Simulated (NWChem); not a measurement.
# C3HN (cyanoacetylene): TDA-SVWN5/6-31G(d) (spherical functions)

Wanted: the excited states of C3HN (cyanoacetylene). 

The calculation is run with NWChem 7.3.0.

1 further run of the same task is left out (set aside as unsound or not needed).

### Step 1. Starting point

C3HN: 5 atoms, total charge 0, spin state singlet. As SMILES, `C#CC#N`. The coordinates come from a PBE0-D4/def2-TZVP relaxation.

Bond lengths: C1–C2 1.201 Å, C2–C3 1.369 Å, C3–N4 1.154 Å, C1–H5 1.066 Å. Angles: C1–C2–C3 180.0°, C2–C3–N4 180.0°, C2–C1–H5 179.9°.

### Step 2. The excited states at TDA-SVWN5/6-31G(d) (spherical functions)

File mol.nw:

```
start mol
memory 2200 mb

geometry noautosym nocenter noautoz
  C       -0.137800       1.253000       0.148800
  C       -0.000300       0.068900       0.002100
  C        0.157500      -1.280600      -0.165000
  N        0.291100      -2.418400      -0.305600
  H       -0.260600       2.303500       0.278300
end

basis spherical bse
  * library 6-31G*
end

dft
  xc slater vwn_5
  grid fine
  convergence energy 1e-08
  iterations 100
  mulliken
  noprint "final vectors analysis"
end

tddft
  cis
  nroots 1
  notriplet
end

task tddft energy
```

Command:

```bash
$ nwchem mol.nw > mol.out
```

Q: Predict the results. Wanted: ground-state or mean-field energy; dipole moment; lowest singlet excitation energy.

**Answer.** As computed:

Level: TDA-SVWN5/6-31G* (spherical functions).

```
                                               quantity          value
                      ground-state or mean-field energy  -168.05640 Eh
dipole moment (of the density that the program reports)         3.77 D
                       lowest singlet excitation energy        5.27 eV
```

In words: Experiment gives 3.72 D for the dipole moment (NIST CCCBDB), so the computed value is 0.05 D (1.5 %) too high.

**Sources of the measured values.**

NIST CCCBDB quotes, for the gas: dipole moment 3.72 D.

Timing: the NWChem run behind this (5 atoms in its input) took 6.9 s of wall time on one thread of Intel Xeon 6975P-C (Granite Rapids). The host was shared with other jobs, which can slow a run.
